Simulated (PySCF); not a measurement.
**Cl₂: from the state search to spectroscopic constants**

What are the lowest state that PBE0 finds, the bond length, vibrational wavenumber and bond energy of Cl₂, and how much do these hang on the method?

Method: Cl 6-31G(d,p), no relativity; program: PySCF 2.14.0.

**What was measured.**

Huber and Herzberg, Constants of Diatomic Molecules, 1979 reports, for the gas: bond length Re 1.9879 Å; harmonic wavenumber ωe 559.72 cm⁻¹.

The results are compared with them further down.

**1. Set-up**

A driver script around PySCF takes these settings:

- atoms: Cl, Cl
- charge: 0
- basis: Cl 6-31G(d,p)
- Hamiltonian: no relativity
- basis functions: 36
- electrons treated: 34
- masses in u: 34.9689, 34.9689
- levels: PBE0, PBE, r²SCAN, B2PLYP, B97-3, M06-L, HSE06, HF, MP2, SCS-MP2, CCSD, CCSD(T)
- grid: 80 radial by 434 angular points
- occupations: held fixed by the projection of orbital angular momentum
- dissociation limit: Cl + Cl, each in its ground configuration
- starting distance in angstrom: 1.940
- values of 2S to try: 0, 2

Command:

```
$ OMP_NUM_THREADS=1 python dia.py task.json out
```

After the search, every level is run at each distance in turn; below they are sorted by level.

**2. Search for the lowest state**

At the starting distance of 1.940 Å the search finds these solutions (others can lie among them):

```csv
2Ms+1,unpaired,term,E (eV),⟨S²⟩,⟨Lz²⟩
1,none,¹Σ⁺,0.00,0.00,0.00
3,"σ ↑, π ↑",³Π,3.19,2.00,1.00
1,"σ ↑, π ↓",not assigned,3.49,1.00,1.00
3,σ ↑↑,³Σ⁺,7.35,2.00,0.00
3,π ↑↑,³Σ⁻,7.43,2.00,0.00
```

5 of 8 solutions are listed, lowest first.

A term symbol stands only where ⟨S²⟩ and ⟨Lz²⟩ are near those of a pure state; g and u labels are left off.

Followed over a short scan are these candidates:

```csv
2Ms+1,unpaired,R at minimum (Å),energy at minimum (eV)
1,none,2.01,0.00
3,"σ ↑, π ↑",not bracketed,≤ 2.28
```

The search made 9 SCF attempts at the starting distance; with the short scans it took 2.9 s of wall time (1 thread of Arm Neoverse V2, shared host).

**3. The PBE0 curve of the state that the search chose**

State followed: ¹Σg⁺ (singlet), closed shell. The scan is laid around 2.013 Å.

Output of the SCF at 2.013 Å:

```text
******** <class 'pyscf.dft.uks_symm.SymAdaptedUKS'> ********
method = SymAdaptedUKS
initial guess = minao
damping factor = 0
level_shift factor = 0
DIIS = <class 'pyscf.scf.diis.CDIIS'>
diis_start_cycle = 1
diis_space = 10
diis_damp = 0
SCF conv_tol = 1e-09
SCF conv_tol_grad = None
SCF max_cycles = 60
direct_scf = False
max_memory 909 MB (current use 236 MB)
number electrons alpha = 17  beta = 17
XC library pyscf.dft.libxc version 7.0.0
    S. Lehtola, C. Steigemann, M. J.T. Oliveira, and M. A.L. Marques.,  SoftwareX 7, 1–5 (2018)
XC functionals = PBE0
    C. Adamo and V. Barone.,  J. Chem. Phys. 110, 6158 (1999)
    M. Ernzerhof and G. E. Scuseria.,  J. Chem. Phys. 110, 5029 (1999)
small_rho_cutoff = 0
Overwritten attributes  get_jk get_hcore get_occ get_j get_k  of <class 'pyscf.dft.uks_symm.SymAdaptedUKS'>
<class 'pyscf.dft.uks_symm.SymAdaptedUKS'> does not have attributes  refdm
Set gradient conv threshold to 3.16228e-05
init E= -919.989802734876
cycle= 1 E= -920.010835827591  delta_E= -0.021  |g|= 0.0238  |ddm|= 0.0784
cycle= 2 E= -920.010958096069  delta_E= -0.000122  |g|= 0.0182  |ddm|= 0.0332
cycle= 3 E= -920.011124998493  delta_E= -0.000167  |g|= 0.00112  |ddm|= 0.0153
cycle= 4 E= -920.011125732622  delta_E= -7.34e-07  |g|= 0.000105  |ddm|= 0.00196
cycle= 5 E= -920.011125740563  delta_E= -7.94e-09  |g|= 4e-06  |ddm|= 0.000223
cycle= 6 E= -920.011125740572  delta_E= -9.09e-12  |g|= 2.98e-07  |ddm|= 4.21e-06
Extra cycle  E= -920.011125740573  delta_E= -1.25e-12  |g|= 1.78e-07  |ddm|= 3.47e-07
converged SCF energy = -920.011125740573  <S^2> = -7.1054274e-15  2S+1 = 1
```

The curve and what changes along it:

```csv
R (Å),E (eV),Mayer bond order,⟨S²⟩,HOMO (eV),LUMO (eV)
1.7312,1.2542,0.88,0.00,-7.99,-0.48
1.8117,0.5483,0.89,0.00,-8.26,-1.40
1.8922,0.1687,0.91,0.00,-8.50,-2.27
1.9526,0.0367,0.93,0.00,-8.66,-2.87
2.0130,0.0000,0.94,0.00,-8.80,-3.43
2.0734,0.0343,0.95,0.00,-8.93,-3.94
2.1539,0.1584,0.97,0.00,-9.09,-4.56
2.2546,0.3950,0.98,0.00,-9.25,-5.22
2.3753,0.7430,0.99,0.00,-9.41,-5.87
2.5364,1.2456,1.00,0.00,-9.57,-6.55
```

Constants from the curve: Re = 2.011 Å, ωe = 551 cm⁻¹, ωexe = 2.45 cm⁻¹, αe = 0.00145 cm⁻¹, Be = 0.2384 cm⁻¹, De = 2.21 eV.

Orbitals nearest the gap at 2.013 Å:

```csv
spin,orbital,ε (eV),filled,made of
both,σg,-26.25,yes,s 91 %
both,σu,-21.61,yes,s 98 %
both,σg,-13.34,yes,"p 90 %, s 9 %"
both,πu,-11.56,yes,p 100 %
both,πu,-11.56,yes,p 100 %
both,πg,-8.80,yes,p 100 %
both,πg,-8.80,yes,p 100 %
both,σu,-3.43,no,p 99 %
both,σg,9.22,no,s 97 %
both,σu,10.60,no,"p 84 %, s 16 %"
```

Polarisability there: 32.7 bohr³ along the bond, 10.6 across it. Without diffuse functions these come out too small, above all across the bond.

**4. Fields at the reference distance**

The fields below are evaluated on a grid from the run's orbitals.

Frontier orbitals at PBE0, with the share of their density that lies nearest to each atom:

```csv
orbital,energy (eV),lies on
HOMO,-8.80,"Cl1, Cl2 about 50 % each"
LUMO,-3.43,"Cl1, Cl2 about 50 % each"
```

ELF in a plane through or near 2 of the atoms.

Values, 10 rows by 14 columns:
```
0.00 0.00 0.00 0.00 0.01 0.01 0.00 0.00 0.00 0.01 0.00 0.00 0.00 0.00
0.00 0.00 0.01 0.13 0.32 0.27 0.03 0.01 0.12 0.33 0.24 0.05 0.00 0.00
0.00 0.00 0.06 0.38 0.67 0.66 0.14 0.03 0.46 0.69 0.56 0.19 0.01 0.00
0.00 0.01 0.12 0.62 0.90 0.91 0.54 0.19 0.83 0.91 0.82 0.33 0.03 0.00
0.00 0.01 0.12 0.63 0.39 0.22 0.66 0.63 0.29 0.25 0.75 0.34 0.03 0.00
0.00 0.01 0.11 0.59 0.12 0.91 0.52 0.74 0.29 0.64 0.54 0.32 0.03 0.00
0.00 0.01 0.12 0.66 0.89 0.77 0.67 0.39 0.79 0.85 0.84 0.36 0.03 0.00
0.00 0.01 0.10 0.52 0.82 0.83 0.33 0.08 0.70 0.84 0.72 0.27 0.03 0.00
0.00 0.00 0.04 0.30 0.56 0.53 0.09 0.02 0.33 0.58 0.46 0.14 0.01 0.00
0.00 0.00 0.00 0.03 0.10 0.08 0.01 0.00 0.03 0.11 0.07 0.01 0.00 0.00
```
The map spans 7.2 Å across and 5.2 Å up, centred on the molecule. Atoms in the plane (x, y in Å): Cl1 (-1.0, 0.0), Cl2 (1.0, 0.0).

On the surface of density 0.002 e/bohr³ the electrostatic potential runs, from the 1st to the 99th percentile, from -0.15 to 1.25 V.

**5. Higher solutions at PBE0**

State 2: ³Πu (triplet), unpaired electrons σ ↑, π ↑, an excited solution.

Log of the SCF at 2.013 Å:

```text
[... 13 set-up lines left out, the same as in an earlier log ...]
max_memory 909 MB (current use 279 MB)
number electrons alpha = 18  beta = 16
[... 7 set-up lines left out, the same as in an earlier log ...]
init E= -919.906892617689
cycle= 1 E= -919.911658305406  delta_E= -0.00477  |g|= 0.0228  |ddm|= 0.316
cycle= 2 E= -919.911849810789  delta_E= -0.000192  |g|= 0.0169  |ddm|= 0.0979
cycle= 3 E= -919.912012166648  delta_E= -0.000162  |g|= 0.00125  |ddm|= 0.0348
cycle= 4 E= -919.912013145903  delta_E= -9.79e-07  |g|= 0.000404  |ddm|= 0.00193
cycle= 5 E= -919.912013257999  delta_E= -1.12e-07  |g|= 3.72e-05  |ddm|= 0.000525
cycle= 6 E= -919.912013259712  delta_E= -1.71e-09  |g|= 3.57e-06  |ddm|= 9.99e-05
cycle= 7 E= -919.912013259728  delta_E= -1.64e-11  |g|= 3.3e-07  |ddm|= 1.94e-05
Extra cycle  E= -919.912013259728  delta_E= -1.14e-13  |g|= 9.91e-08  |ddm|= 8.57e-07
converged SCF energy = -919.912013259728  <S^2> = 2.0038728  2S+1 = 3.0025808
```

Re = 2.425 Å, ωe = 321 cm⁻¹, ωexe = 1.73 cm⁻¹, αe = 0.00112 cm⁻¹, Be = 0.1640 cm⁻¹. Its minimum lies 1.70 eV above that of the lowest state.

Energy (eV) from the lowest point of the lowest state:

```csv
R (Å),lowest,state 2
1.731,1.254,6.060
1.812,0.548,4.698
1.892,0.169,3.699
1.953,0.037,3.134
2.013,0.000,2.697
2.073,0.034,2.364
2.154,0.158,2.051
2.255,0.395,1.819
2.375,0.743,1.706
2.536,1.246,1.733
```

**6. PBE**

The SCF at the reference distance, 2.013 Å, printed:

```text
[... 13 set-up lines left out, the same as in an earlier log ...]
max_memory 909 MB (current use 251 MB)
[... 3 set-up lines left out, the same as in an earlier log ...]
XC functionals = PBE
    J. P. Perdew, K. Burke, and M. Ernzerhof.,  Phys. Rev. Lett. 77, 3865 (1996)
    J. P. Perdew, K. Burke, and M. Ernzerhof.,  Phys. Rev. Lett. 78, 1396 (1997)
    J. P. Perdew, K. Burke, and M. Ernzerhof.,  Phys. Rev. Lett. 77, 3865 (1996)
    J. P. Perdew, K. Burke, and M. Ernzerhof.,  Phys. Rev. Lett. 78, 1396 (1997)
[... 2 set-up lines left out, the same as in an earlier log ...]
init E= -919.938171355333
cycle= 1 E= -919.938913753211  delta_E= -0.000742  |g|= 0.00557  |ddm|= 0.0505
cycle= 2 E= -919.938913135087  delta_E= 6.18e-07  |g|= 0.00514  |ddm|= 0.00868
cycle= 3 E= -919.938926893064  delta_E= -1.38e-05  |g|= 0.000613  |ddm|= 0.00533
cycle= 4 E= -919.938927090305  delta_E= -1.97e-07  |g|= 6.51e-05  |ddm|= 0.00075
cycle= 5 E= -919.938927093039  delta_E= -2.73e-09  |g|= 1.65e-06  |ddm|= 0.000119
cycle= 6 E= -919.93892709304  delta_E= -6.82e-13  |g|= 4.34e-08  |ddm|= 2.23e-06
Extra cycle  E= -919.93892709304  delta_E= 3.41e-13  |g|= 4.94e-08  |ddm|= 1e-07
converged SCF energy = -919.93892709304  <S^2> = -7.1054274e-15  2S+1 = 1
```

Re = 2.043 Å, ωe = 510 cm⁻¹, ωexe = 2.43 cm⁻¹, αe = 0.00150 cm⁻¹, Be = 0.2310 cm⁻¹, De = 2.51 eV.

**7. r²SCAN (meta-GGA)**

Log of the SCF at 2.013 Å:

```text
[... 13 set-up lines left out, the same as in an earlier log ...]
max_memory 909 MB (current use 290 MB)
[... 3 set-up lines left out, the same as in an earlier log ...]
XC functionals = R2SCAN
    J. W. Furness, A. D. Kaplan, J. Ning, J. P. Perdew, and J. Sun.,  J. Phys. Chem. Lett. 11, 8208-8215 (2020)
    J. W. Furness, A. D. Kaplan, J. Ning, J. P. Perdew, and J. Sun.,  J. Phys. Chem. Lett. 11, 9248-9248 (2020)
    J. W. Furness, A. D. Kaplan, J. Ning, J. P. Perdew, and J. Sun.,  J. Phys. Chem. Lett. 11, 8208-8215 (2020)
    J. W. Furness, A. D. Kaplan, J. Ning, J. P. Perdew, and J. Sun.,  J. Phys. Chem. Lett. 11, 9248-9248 (2020)
[... 2 set-up lines left out, the same as in an earlier log ...]
init E= -920.251976818545
cycle= 1 E= -920.252304760662  delta_E= -0.000328  |g|= 0.00279  |ddm|= 0.0448
cycle= 2 E= -920.252307578461  delta_E= -2.82e-06  |g|= 0.0017  |ddm|= 0.00766
cycle= 3 E= -920.252309303925  delta_E= -1.73e-06  |g|= 0.000229  |ddm|= 0.00309
cycle= 4 E= -920.252309331451  delta_E= -2.75e-08  |g|= 2.31e-05  |ddm|= 0.000222
cycle= 5 E= -920.252309331735  delta_E= -2.83e-10  |g|= 3.05e-07  |ddm|= 2.13e-05
Extra cycle  E= -920.252309331735  delta_E= -3.41e-13  |g|= 1.76e-07  |ddm|= 9.61e-07
converged SCF energy = -920.252309331735  <S^2> = -7.1054274e-15  2S+1 = 1
```

Re = 2.029 Å, ωe = 525 cm⁻¹, ωexe = 2.35 cm⁻¹, αe = 0.00148 cm⁻¹, Be = 0.2342 cm⁻¹, De = 2.26 eV.

**8. B2PLYP**

Output of the SCF at 2.013 Å:

```text
[... 17 set-up lines left out, the same as in an earlier log ...]
XC functionals = 0.53*HF + 0.47*B88, 0.73*LYP
    A. D. Becke.,  Phys. Rev. A 38, 3098 (1988)
    C. Lee, W. Yang, and R. G. Parr.,  Phys. Rev. B 37, 785 (1988)
    B. Miehlich, A. Savin, H. Stoll, and H. Preuss.,  Chem. Phys. Lett. 157, 200 (1989)
[... 2 set-up lines left out, the same as in an earlier log ...]
init E= -919.930789687502
cycle= 1 E= -919.931607359559  delta_E= -0.000818  |g|= 0.00629  |ddm|= 0.0415
cycle= 2 E= -919.931627108009  delta_E= -1.97e-05  |g|= 0.00334  |ddm|= 0.0112
cycle= 3 E= -919.931633091757  delta_E= -5.98e-06  |g|= 0.000386  |ddm|= 0.00414
cycle= 4 E= -919.931633184784  delta_E= -9.3e-08  |g|= 6.26e-05  |ddm|= 0.00035
cycle= 5 E= -919.931633187019  delta_E= -2.23e-09  |g|= 4.55e-06  |ddm|= 9.32e-05
cycle= 6 E= -919.931633187035  delta_E= -1.66e-11  |g|= 2.87e-07  |ddm|= 7.5e-06
Extra cycle  E= -919.931633187037  delta_E= -1.36e-12  |g|= 8.67e-08  |ddm|= 6.77e-07
converged SCF energy = -919.931633187037  <S^2> = 0  2S+1 = 1
```

Re = 2.031 Å, ωe = 527 cm⁻¹, ωexe = 2.60 cm⁻¹, αe = 0.00152 cm⁻¹, Be = 0.2337 cm⁻¹, De = 1.95 eV. 2.8 s of CPU time for 12 points, integrals apart.

**9. B97-3 (global hybrid GGA)**

The SCF at the reference distance, 2.013 Å, printed:

```text
[... 13 set-up lines left out, the same as in an earlier log ...]
max_memory 909 MB (current use 291 MB)
[... 3 set-up lines left out, the same as in an earlier log ...]
XC functionals = HYB_GGA_XC_B97_3
    T. W. Keal and D. J. Tozer.,  J. Chem. Phys. 123, 121103 (2005)
[... 2 set-up lines left out, the same as in an earlier log ...]
init E= -920.20581748613
cycle= 1 E= -920.205832467669  delta_E= -1.5e-05  |g|= 0.00116  |ddm|= 0.00772
cycle= 2 E= -920.205832744942  delta_E= -2.77e-07  |g|= 0.000908  |ddm|= 0.00172
cycle= 3 E= -920.205833161574  delta_E= -4.17e-07  |g|= 4.15e-05  |ddm|= 0.000788
cycle= 4 E= -920.205833162491  delta_E= -9.17e-10  |g|= 1.15e-05  |ddm|= 8.5e-05
Extra cycle  E= -920.205833162547  delta_E= -5.59e-11  |g|= 6.91e-06  |ddm|= 3.23e-05
converged SCF energy = -920.205833162547  <S^2> = -3.5527137e-15  2S+1 = 1
```

Re = 2.025 Å, ωe = 546 cm⁻¹, ωexe = 2.51 cm⁻¹, αe = 0.00138 cm⁻¹, Be = 0.2350 cm⁻¹, De = 2.22 eV.

**10. M06-L**

Output of the SCF at 2.013 Å:

```text
[... 17 set-up lines left out, the same as in an earlier log ...]
XC functionals = M06L
    Y. Zhao and D. G. Truhlar.,  J. Chem. Phys. 125, 194101 (2006)
    Y. Zhao and D. G. Truhlar.,  J. Chem. Phys. 125, 194101 (2006)
    Y. Zhao and D. G. Truhlar.,  Theor. Chem. Acc. 120, 215 (2008)
[... 2 set-up lines left out, the same as in an earlier log ...]
init E= -920.299663665657
cycle= 1 E= -920.300337980575  delta_E= -0.000674  |g|= 0.00699  |ddm|= 0.0569
cycle= 2 E= -920.300338947538  delta_E= -9.67e-07  |g|= 0.00659  |ddm|= 0.0135
cycle= 3 E= -920.300361867312  delta_E= -2.29e-05  |g|= 0.000244  |ddm|= 0.00651
cycle= 4 E= -920.300361897835  delta_E= -3.05e-08  |g|= 1.21e-05  |ddm|= 0.000222
cycle= 5 E= -920.300361897913  delta_E= -7.74e-11  |g|= 4.63e-06  |ddm|= 3.36e-05
Extra cycle  E= -920.300361897921  delta_E= -8.07e-12  |g|= 2.62e-06  |ddm|= 1.32e-05
converged SCF energy = -920.300361897921  <S^2> = -7.1054274e-15  2S+1 = 1
```

Re = 2.011 Å, ωe = 537 cm⁻¹, ωexe = 3.32 cm⁻¹, αe = 0.00170 cm⁻¹, Be = 0.2385 cm⁻¹, De = 2.29 eV. 4.9 s of CPU time for 12 points, integrals apart.

**11. HSE06 (range-separated hybrid)**

Log of the SCF at 2.013 Å:

```text
[... 17 set-up lines left out, the same as in an earlier log ...]
XC functionals = HSE06
    J. Heyd, G. E. Scuseria, and M. Ernzerhof.,  J. Chem. Phys. 118, 8207 (2003)
    J. Heyd, G. E. Scuseria, and M. Ernzerhof.,  J. Chem. Phys. 124, 219906 (2006)
    A. V. Krukau, O. A. Vydrov, A. F. Izmaylov, and G. E. Scuseria.,  J. Chem. Phys. 125, 224106 (2006)
[... 2 set-up lines left out, the same as in an earlier log ...]
init E= -920.047386415628
cycle= 1 E= -920.047395609239  delta_E= -9.19e-06  |g|= 0.000663  |ddm|= 0.00638
cycle= 2 E= -920.047395673962  delta_E= -6.47e-08  |g|= 0.000566  |ddm|= 0.00131
cycle= 3 E= -920.047395847441  delta_E= -1.73e-07  |g|= 2.36e-05  |ddm|= 0.000621
cycle= 4 E= -920.047395847687  delta_E= -2.46e-10  |g|= 5.7e-06  |ddm|= 2.38e-05
Extra cycle  E= -920.0473958477  delta_E= -1.31e-11  |g|= 3.16e-06  |ddm|= 1.57e-05
converged SCF energy = -920.0473958477  <S^2> = -3.5527137e-15  2S+1 = 1
```

Re = 2.014 Å, ωe = 546 cm⁻¹, ωexe = 2.46 cm⁻¹, αe = 0.00147 cm⁻¹, Be = 0.2378 cm⁻¹, De = 2.20 eV. 5.7 s of CPU time for 12 points, integrals apart.

**12. RHF (mean field)**

Log of the SCF at 2.013 Å:

```text
******** <class 'pyscf.scf.hf_symm.SymAdaptedRHF'> ********
method = SymAdaptedRHF
[... 12 set-up lines left out, the same as in an earlier log ...]
Overwritten attributes  get_jk get_hcore get_occ get_j get_k  of <class 'pyscf.scf.hf_symm.SymAdaptedRHF'>
<class 'pyscf.scf.hf_symm.SymAdaptedRHF'> does not have attributes  refdm
[... 1 set-up line left out, the same as in an earlier log ...]
init E= -918.902682180891
cycle= 1 E= -918.908908272924  delta_E= -0.00623  |g|= 0.0256  |ddm|= 0.164
cycle= 2 E= -918.909110077051  delta_E= -0.000202  |g|= 0.00687  |ddm|= 0.0281
cycle= 3 E= -918.909125524608  delta_E= -1.54e-05  |g|= 0.00208  |ddm|= 0.00875
cycle= 4 E= -918.909127004733  delta_E= -1.48e-06  |g|= 0.000186  |ddm|= 0.0023
cycle= 5 E= -918.909127020725  delta_E= -1.6e-08  |g|= 3.23e-05  |ddm|= 0.000259
cycle= 6 E= -918.909127021275  delta_E= -5.5e-10  |g|= 3.79e-06  |ddm|= 6.41e-05
Extra cycle  E= -918.909127021283  delta_E= -7.5e-12  |g|= 9.34e-07  |ddm|= 6.27e-06
converged SCF energy = -918.909127021283
```

Re = 1.992 Å, ωe = 593 cm⁻¹, ωexe = 2.45 cm⁻¹, αe = 0.00139 cm⁻¹, Be = 0.2429 cm⁻¹, De = 0.443 eV. 0.18 s of CPU time for 12 points, integrals apart.

**13. MP2 and coupled cluster**

Reference: RHF; core orbitals frozen: 10.

The coupled-cluster run at the reference distance, 2.013 Å, printed:

```text
******** <class 'pyscf.cc.ccsd.CCSD'> ********
CC2 = 0
CCSD nocc = 7, nmo = 26
frozen orbitals [0, 1, 2, 3, 4, 5, 6, 7, 8, 9]
max_cycle = 80
direct = 0
conv_tol = 1e-07
conv_tol_normt = 1e-05
diis_space = 8
diis_start_cycle = 0
diis_start_energy_diff = 1e+09
max_memory 909 MB (current use 291 MB)
Init t2, MP2 energy = -919.164292601565  E_corr(MP2) -0.255165580281912
Init E_corr(CCSD) = -0.255165580282255
cycle = 1  E_corr(CCSD) = -0.275377320835845  dE = -0.0202117406  norm(t1,t2) = 0.0374136
cycle = 2  E_corr(CCSD) = -0.280595375807839  dE = -0.00521805497  norm(t1,t2) = 0.0137704
cycle = 3  E_corr(CCSD) = -0.282595582585995  dE = -0.00200020678  norm(t1,t2) = 0.00550138
cycle = 4  E_corr(CCSD) = -0.282747216922043  dE = -0.000151634336  norm(t1,t2) = 0.00125464
cycle = 5  E_corr(CCSD) = -0.282643368066591  dE = 0.000103848855  norm(t1,t2) = 0.000520832
cycle = 6  E_corr(CCSD) = -0.282653960923267  dE = -1.05928567e-05  norm(t1,t2) = 0.000160814
cycle = 7  E_corr(CCSD) = -0.282655151777735  dE = -1.19085447e-06  norm(t1,t2) = 3.08132e-05
cycle = 8  E_corr(CCSD) = -0.282655033118248  dE = 1.18659486e-07  norm(t1,t2) = 8.72798e-06
cycle = 9  E_corr(CCSD) = -0.282655121721152  dE = -8.86029037e-08  norm(t1,t2) = 2.2923e-06
CCSD converged
E(CCSD) = -919.191782143004  E_corr = -0.2826551217211518
CCSD(T) correction = -0.00703827770778891
```

Correlation energy (eV) along the bond:

```csv
R (Å),MP2,SCS-MP2,CCSD,CCSD(T),T1
1.731,-6.845,-6.647,n/a,n/a,n/a
1.812,-6.860,-6.681,-7.559,-7.725,0.005
1.892,-6.887,-6.725,-7.605,-7.780,0.006
1.953,-6.913,-6.763,-7.646,-7.828,0.006
2.013,-6.943,-6.806,-7.691,-7.883,0.006
2.073,-6.978,-6.853,-7.742,-7.943,0.007
2.154,-7.029,-6.920,-7.815,-8.033,0.007
2.255,-7.101,-7.010,-7.917,-8.158,0.008
2.375,-7.198,-7.130,-8.056,-8.331,0.010
2.536,-7.348,-7.311,n/a,n/a,n/a
```

RHF-MP2: Re = 2.018 Å, ωe = 541 cm⁻¹, ωexe = 2.81 cm⁻¹, αe = 0.00158 cm⁻¹, Be = 0.2367 cm⁻¹, De = 1.79 eV.

RHF-SCS-MP2: Re = 2.029 Å, ωe = 527 cm⁻¹, ωexe = 2.88 cm⁻¹, αe = 0.00162 cm⁻¹, Be = 0.2342 cm⁻¹, De = 1.72 eV.

RHF-CCSD: Re = 2.032 Å, ωe = 518 cm⁻¹, ωexe = 3.13 cm⁻¹, αe = 0.00171 cm⁻¹, Be = 0.2334 cm⁻¹, De = 1.63 eV.

RHF-CCSD(T): Re = 2.042 Å, ωe = 498 cm⁻¹, ωexe = 3.50 cm⁻¹, αe = 0.00185 cm⁻¹, Be = 0.2312 cm⁻¹, De = 1.75 eV.

**14. All curves**

Energy (eV) from each level's lowest point:

```csv
R (Å),RHF,RHF-MP2,RHF-SCS-MP2,RHF-CCSD,RHF-CCSD(T),PBE,r²SCAN,M06-L,PBE0,B97-3,HSE06,B2PLYP
1.731,1.222,1.320,1.381,n/a,n/a,1.409,1.329,1.223,1.254,1.367,1.265,1.381
1.812,0.502,0.585,0.628,0.634,0.660,0.663,0.607,0.532,0.548,0.624,0.557,0.633
1.892,0.131,0.187,0.212,0.217,0.233,0.239,0.206,0.162,0.169,0.210,0.174,0.217
1.953,0.015,0.045,0.058,0.060,0.069,0.073,0.056,0.035,0.037,0.056,0.040,0.060
2.013,0.000,0.000,0.000,0.000,0.000,0.001,0.000,0.000,0.000,0.000,0.000,0.000
2.073,0.060,0.026,0.014,0.010,0.000,0.000,0.014,0.033,0.034,0.019,0.031,0.012
2.154,0.223,0.137,0.110,0.099,0.073,0.078,0.111,0.147,0.158,0.127,0.150,0.107
2.255,0.512,0.355,0.308,0.286,0.236,0.260,0.315,0.359,0.395,0.349,0.381,0.308
2.375,0.928,0.673,0.604,0.563,0.479,0.546,0.627,0.660,0.743,0.683,0.721,0.613
2.536,1.529,1.125,1.025,n/a,n/a,0.972,1.085,1.089,1.246,1.168,1.214,1.057
```

The whole job (state search and all levels along the bond) took 0.65 min on 1 thread of Arm Neoverse V2 (shared host), peak memory 0.4 GiB.

**15. Results**

Lowest PBE0 solution found, without spin–orbit coupling: ¹Σg⁺ (singlet), closed shell. State 2 has its PBE0 minimum 1.70 eV higher. The other levels ran on the lowest alone.

```csv
level,Re (Å),ωe (cm⁻¹),De (eV)
RHF,1.992,593,0.443
RHF-MP2,2.018,541,1.79
RHF-SCS-MP2,2.029,527,1.72
RHF-CCSD,2.032,518,1.63
RHF-CCSD(T),2.042,498,1.75
PBE,2.043,510,2.51
r²SCAN,2.029,525,2.26
M06-L,2.011,537,2.29
PBE0,2.011,551,2.21
B97-3,2.025,546,2.22
HSE06,2.014,546,2.20
B2PLYP,2.031,527,1.95
measured,1.9879,559.72,n/a
```

De is counted to Cl + Cl in their ground configurations.

Measured values: Huber and Herzberg, Constants of Diatomic Molecules, 1979.

Differences from the measured constants:

```csv
level,Re (mÅ),ωe (%)
RHF,+5,+6.0
RHF-MP2,+30,-3.3
RHF-SCS-MP2,+41,-5.8
RHF-CCSD,+44,-7.4
RHF-CCSD(T),+54,-11.0
PBE,+55,-8.9
r²SCAN,+41,-6.3
M06-L,+23,-4.0
PBE0,+23,-1.5
B97-3,+37,-2.5
HSE06,+26,-2.4
B2PLYP,+43,-5.8
```

Time per point (s) on 1 thread of Arm Neoverse V2, shared host (CPU time, shared integrals of 0.08 s apart; correlated levels include their reference; CCSD comes with the CCSD(T) run); the times are rough: RHF 0.015, RHF-MP2 0.024, RHF-SCS-MP2 0.024, RHF-CCSD(T) 0.17, PBE 0.27, r²SCAN 0.38, M06-L 0.41, PBE0 0.5, B97-3 0.23, HSE06 0.47, B2PLYP 0.24.

Against the measured constants, the bond length is nearest at RHF (+5 mÅ) and farthest at PBE (+55 mÅ); the wavenumber is nearest at PBE0 (-1.5 %) and farthest at RHF-CCSD(T) (-11.0 %). In a basis this small the correlated methods are far from their limit, so the ranking is that of method and basis together. Of the levels with a De here, RHF gives the least (0.443 eV) and PBE the most (2.51 eV).

Correlated steps freeze 10 core orbitals. B2PLYP dipoles, levels and charges come from its SCF part alone.
